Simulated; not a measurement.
Data sheet: CoSi₂ (DFT)

CoSi₂:
Space group Fm-3m (No. 225); a = b = c = 5.3146 Å, α = β = γ = 90.00°

```json
[
 {"atom": "Co", "site": "4a", "symmetry": "m-3m", "x": "0.0000", "y": "0.0000", "z": "0.0000"},
 {"atom": "Si", "site": "8c", "symmetry": "-43m", "x": "0.2500", "y": "0.2500", "z": "0.2500"}
]
```
(The calculation used a cell of 3 atoms; values per cell refer to that cell.)

Space group Fm-3m (No. 225), fluorite or antifluorite type; conventional cell a = b = c = 5.3146 Å, α = β = γ = 90.00°.

Method: r²SCAN in a plane-wave PAW code. The cell and atoms are relaxed at this level. Other levels are named where they apply.

Cell and energy:

- Volume per atom = 12.51 Å³
- Density = 5.09 g/cm³
- Formation energy from the elements (no fitted shifts) = -0.40 eV/atom

Electronic structure:

* **Electronic character**: metallic (no gap)
* **Density of states at the Fermi level**: 0.32 states/eV per atom (mean over ±0.08 eV)

Mechanics:

- Bulk modulus (Birch–Murnaghan fit) = 197 GPa
- Pressure derivative B′ = 4.5
- Elastic constants (relaxed ions, GPa) = C11 = 268, C12 = 162, C44 = 103
- Mechanical stability = stable (all eigenvalues of C positive)
- Hill bulk and shear moduli = 197 and 79.0 GPa
- Young's modulus = 209 GPa
- Poisson's ratio = 0.32
- Debye temperature from the elastic constants = 566 K

Phonons:

* **Highest zone-centre frequency**: 43.2 meV
* **Zone-centre stability**: no imaginary mode at Γ

Charges:

* **Bader charges**: Co -1.14, Si +0.57 e

Measured values beside these (the calculation is for a static lattice, so differences also hold thermal and zero-point effects unless the basis says static lattice):

| quantity | measured | r²SCAN | basis and source |
|---|---|---|---|
| a (Å) | 5.365 | 5.315 | room temperature; as given in Ganesh Hegde, R. Chris Bowen, Applied Physics Letters (2014), arXiv:1405.1317 |
| ΔH_f (eV/atom) | -0.36 | -0.40 | room temperature; 298 K; as given in Amanda Wang, Ryan Kingsbury, Matthew McDermott et al., Scientific Reports (2021), doi:10.1038/s41598-021-94550-5 |

The cell was relaxed with r²SCAN under the symmetry of its start. No spin polarisation was allowed. As this level gives no gap, shear constants depend on the k-mesh and smearing (Fermi–Dirac, 0.1 eV here). As this level gives no gap, phonon frequencies hold no LO–TO term and depend on the k-mesh and smearing (Fermi–Dirac, 0.1 eV here). The references are the lowest solids computed at this level, not always the standard phases.

Potentials: the earlier of the program's two PAW sets. The files were generated under PBE; for other functionals the program regenerates the frozen cores, and for LDA and PBEsol the local potential too.
